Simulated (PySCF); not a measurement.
C2H5O2, charge +1, singlet, at the geometry of the source list, with bond 6-5 at 2.0 times its length; TPSS/6-31G run with PySCF.

The PySCF input:
```python
from pyscf import gto, scf, dft

mol = gto.Mole()
mol.atom = '''
    C    -0.07943100    0.61048000   -0.06917100
    O     0.08695300    1.81600400   -0.06917100
    O    -1.31588000    0.04088400   -0.06917100
    H    -1.94707700    0.78950200   -0.06917100
    C     0.99434500   -0.43682800   -0.06917100
    H     2.94317100    0.53239800   -0.06917100
    H     0.88923000   -1.07243300    0.81257600
    H     0.88923000   -1.07243300   -0.95091800
    H    -1.48613000   -0.72296300    0.55336600
'''
mol.basis = '6-31g'
mol.charge = 1
mol.verbose = 4
mol.build()

mf = dft.RKS(mol)
mf.xc = 'tpss'
mf.diis = False
mf.damp = 0.6
mf.diis_start_cycle = 200
mf.max_cycle = 150
mf.kernel()
```

Output, abridged:

```
PySCF version 2.14.0

[INPUT] verbose = 4
[INPUT] num. atoms = 9
[INPUT] num. electrons = 32
[INPUT] charge = 1
[INPUT] spin (= nelec alpha-beta = 2S) = 0
[INPUT] symmetry False subgroup None
[INPUT] Mole.unit = angstrom
[INPUT] Symbol           X                Y                Z      unit          X                Y                Z       unit  Magmom
[...]
nuclear repulsion = 127.21457164783
number of shells = 30
number of NR pGTOs = 108
number of NR cGTOs = 46
basis = 6-31g
ecp = {}

******** <class 'pyscf.dft.rks.RKS'> ********
method = RKS
initial guess = minao
damping factor = 0.6
level_shift factor = 0
DIIS disabled
SCF conv_tol = 1e-09
SCF conv_tol_grad = None
SCF max_cycles = 150
direct_scf = True
direct_scf_tol = 1e-13
XC library pyscf.dft.libxc version 7.1.2
    S. Lehtola, C. Steigemann, M. J. T. Oliveira, and M. A. L. Marques,  SoftwareX 7, 1–5 (2018)
XC functionals = tpss
    J. Tao, J. P. Perdew, V. N. Staroverov, and G. E. Scuseria,  Phys. Rev. Lett. 91, 146401 (2003)
    J. P. Perdew, J. Tao, V. N. Staroverov, and G. E. Scuseria,  J. Chem. Phys. 120, 6898 (2004)
    J. Tao, J. P. Perdew, V. N. Staroverov, and G. E. Scuseria,  Phys. Rev. Lett. 91, 146401 (2003)
    J. P. Perdew, J. Tao, V. N. Staroverov, and G. E. Scuseria,  J. Chem. Phys. 120, 6898 (2004)
radial grids:
    Treutler-Ahlrichs [JCP 102, 346 (1995); DOI:10.1063/1.469408] (M4) radial grids

becke partition: Becke, JCP 88, 2547 (1988); DOI:10.1063/1.454033
pruning grids: <function nwchem_prune>
grids dens level: 3
symmetrized grids: False
atomic radii adjust function: <function treutler_atomic_radii_adjust>
small_rho_cutoff = 0
Set gradient conv threshold to 3.16228e-05
Initial guess from minao.
tot grids = 105440
init E= -229.956707869692
[...]
cycle= 1 E= -228.908593047476  delta_E= 1.05  |g|= 0.953  |ddm|= 2.78
[...]
cycle= 2 E= -229.068628969166  delta_E= -0.16  |g|= 0.534  |ddm|= 1.28
[...]
cycle= 3 E= -229.100679349182  delta_E= -0.0321  |g|= 0.336  |ddm|= 0.672
[...]
cycle= 4 E= -229.114268550385  delta_E= -0.0136  |g|= 0.247  |ddm|= 0.526
[...]
cycle= 5 E= -229.119334343801  delta_E= -0.00507  |g|= 0.177  |ddm|= 0.331
[...]
cycle= 6 E= -229.121433265302  delta_E= -0.0021  |g|= 0.145  |ddm|= 0.28
[...]
cycle= 7 E= -229.122126711085  delta_E= -0.000693  |g|= 0.124  |ddm|= 0.225
[...]
cycle= 8 E= -229.122241087131  delta_E= -0.000114  |g|= 0.117  |ddm|= 0.217
[...]
cycle= 9 E= -229.122082439445  delta_E= 0.000159  |g|= 0.114  |ddm|= 0.211
[...]
cycle= 10 E= -229.121776147211  delta_E= 0.000306  |g|= 0.115  |ddm|= 0.218
[...]
cycle= 11 E= -229.121416275213  delta_E= 0.00036  |g|= 0.118  |ddm|= 0.224
[...]
cycle= 12 E= -229.120976682578  delta_E= 0.00044  |g|= 0.122  |ddm|= 0.234
[...]
cycle= 13 E= -229.120536587947  delta_E= 0.00044  |g|= 0.126  |ddm|= 0.243
[...]
cycle= 14 E= -229.12001432349  delta_E= 0.000522  |g|= 0.131  |ddm|= 0.254
[...]
cycle= 15 E= -229.119514489243  delta_E= 0.0005  |g|= 0.136  |ddm|= 0.265
[...]
cycle= 16 E= -229.118915905081  delta_E= 0.000599  |g|= 0.142  |ddm|= 0.276
[...]
cycle= 17 E= -229.118360046  delta_E= 0.000556  |g|= 0.147  |ddm|= 0.287
[...]
cycle= 18 E= -229.117684852798  delta_E= 0.000675  |g|= 0.153  |ddm|= 0.298
[...]
cycle= 19 E= -229.117076514404  delta_E= 0.000608  |g|= 0.159  |ddm|= 0.31
[...]
cycle= 20 E= -229.116325551806  delta_E= 0.000751  |g|= 0.165  |ddm|= 0.322
[...]
cycle= 21 E= -229.115671499586  delta_E= 0.000654  |g|= 0.171  |ddm|= 0.333
[...]
cycle= 22 E= -229.114848565925  delta_E= 0.000823  |g|= 0.177  |ddm|= 0.345
[...]
cycle= 23 E= -229.114159419114  delta_E= 0.000689  |g|= 0.183  |ddm|= 0.357
[...]
cycle= 24 E= -229.113271712008  delta_E= 0.000888  |g|= 0.189  |ddm|= 0.369
[...]
cycle= 25 E= -229.112561734182  delta_E= 0.00071  |g|= 0.194  |ddm|= 0.38
[...]
cycle= 26 E= -229.111619704827  delta_E= 0.000942  |g|=  0.2  |ddm|= 0.392
[...]
cycle= 27 E= -229.11090605809  delta_E= 0.000714  |g|= 0.206  |ddm|= 0.404
[...]
[...]
[...]
cycle= 104 E= -229.092216504329  delta_E= 0.000505  |g|= 0.309  |ddm|= 0.607
[...]
cycle= 105 E= -229.092717176181  delta_E= -0.000501  |g|= 0.309  |ddm|= 0.607
[...]
cycle= 106 E= -229.092212786543  delta_E= 0.000504  |g|= 0.309  |ddm|= 0.607
[...]
cycle= 107 E= -229.092713889675  delta_E= -0.000501  |g|= 0.309  |ddm|= 0.607
[...]
cycle= 108 E= -229.092209728462  delta_E= 0.000504  |g|= 0.309  |ddm|= 0.607
[...]
cycle= 109 E= -229.092711186393  delta_E= -0.000501  |g|= 0.309  |ddm|= 0.607
[...]
cycle= 110 E= -229.092207213105  delta_E= 0.000504  |g|= 0.309  |ddm|= 0.607
[...]
cycle= 111 E= -229.092708962903  delta_E= -0.000502  |g|= 0.309  |ddm|= 0.607
[...]
cycle= 112 E= -229.092205144211  delta_E= 0.000504  |g|= 0.309  |ddm|= 0.607
[...]
cycle= 113 E= -229.092707134094  delta_E= -0.000502  |g|= 0.309  |ddm|= 0.607
[...]
cycle= 114 E= -229.092203442571  delta_E= 0.000504  |g|= 0.309  |ddm|= 0.607
[...]
cycle= 115 E= -229.092705629937  delta_E= -0.000502  |g|= 0.309  |ddm|= 0.607
[...]
cycle= 116 E= -229.09220204302  delta_E= 0.000504  |g|= 0.309  |ddm|= 0.607
[...]
cycle= 117 E= -229.09270439282  delta_E= -0.000502  |g|= 0.309  |ddm|= 0.607
[...]
cycle= 118 E= -229.092200891944  delta_E= 0.000504  |g|= 0.309  |ddm|= 0.607
[...]
cycle= 119 E= -229.092703375347  delta_E= -0.000502  |g|= 0.309  |ddm|= 0.607
[...]
cycle= 120 E= -229.092199945242  delta_E= 0.000503  |g|= 0.309  |ddm|= 0.607
[...]
cycle= 121 E= -229.09270253853  delta_E= -0.000503  |g|= 0.309  |ddm|= 0.607
[...]
cycle= 122 E= -229.092199166634  delta_E= 0.000503  |g|= 0.309  |ddm|= 0.607
[...]
cycle= 123 E= -229.092701850302  delta_E= -0.000503  |g|= 0.309  |ddm|= 0.607
[...]
cycle= 124 E= -229.092198526279  delta_E= 0.000503  |g|= 0.309  |ddm|= 0.607
[...]
cycle= 125 E= -229.092701284279  delta_E= -0.000503  |g|= 0.309  |ddm|= 0.607
[...]
cycle= 126 E= -229.092197999633  delta_E= 0.000503  |g|= 0.309  |ddm|= 0.607
[...]
cycle= 127 E= -229.09270081877  delta_E= -0.000503  |g|= 0.309  |ddm|= 0.607
[...]
cycle= 128 E= -229.092197566507  delta_E= 0.000503  |g|= 0.309  |ddm|= 0.607
[...]
cycle= 129 E= -229.092700435922  delta_E= -0.000503  |g|= 0.309  |ddm|= 0.607
[...]
cycle= 130 E= -229.092197210293  delta_E= 0.000503  |g|= 0.309  |ddm|= 0.607
[...]
cycle= 131 E= -229.092700121061  delta_E= -0.000503  |g|= 0.309  |ddm|= 0.607
[...]
cycle= 132 E= -229.092196917338  delta_E= 0.000503  |g|= 0.309  |ddm|= 0.607
[...]
cycle= 133 E= -229.092699862114  delta_E= -0.000503  |g|= 0.309  |ddm|= 0.607
[...]
cycle= 134 E= -229.092196676407  delta_E= 0.000503  |g|= 0.309  |ddm|= 0.607
[...]
cycle= 135 E= -229.092699649153  delta_E= -0.000503  |g|= 0.309  |ddm|= 0.607
[...]
cycle= 136 E= -229.092196478261  delta_E= 0.000503  |g|= 0.309  |ddm|= 0.607
[...]
cycle= 137 E= -229.092699474011  delta_E= -0.000503  |g|= 0.309  |ddm|= 0.607
[...]
cycle= 138 E= -229.092196315305  delta_E= 0.000503  |g|= 0.309  |ddm|= 0.607
[...]
cycle= 139 E= -229.092699329973  delta_E= -0.000503  |g|= 0.309  |ddm|= 0.607
[...]
cycle= 140 E= -229.092196181289  delta_E= 0.000503  |g|= 0.309  |ddm|= 0.607
[...]
cycle= 141 E= -229.092699211515  delta_E= -0.000503  |g|= 0.309  |ddm|= 0.607
[...]
cycle= 142 E= -229.092196071071  delta_E= 0.000503  |g|= 0.309  |ddm|= 0.607
[...]
cycle= 143 E= -229.092699114093  delta_E= -0.000503  |g|= 0.309  |ddm|= 0.607
[...]
cycle= 144 E= -229.092195980427  delta_E= 0.000503  |g|= 0.309  |ddm|= 0.607
[...]
cycle= 145 E= -229.092699033973  delta_E= -0.000503  |g|= 0.309  |ddm|= 0.607
[...]
cycle= 146 E= -229.092195905881  delta_E= 0.000503  |g|= 0.309  |ddm|= 0.607
[...]
cycle= 147 E= -229.092698968082  delta_E= -0.000503  |g|= 0.309  |ddm|= 0.607
[...]
cycle= 148 E= -229.092195844576  delta_E= 0.000503  |g|= 0.309  |ddm|= 0.607
[...]
cycle= 149 E= -229.092698913891  delta_E= -0.000503  |g|= 0.309  |ddm|= 0.607
[...]
cycle= 150 E= -229.092195794156  delta_E= 0.000503  |g|= 0.309  |ddm|= 0.607
SCF not converged.
SCF energy = -229.092195794156
```

Convergence was not reached.
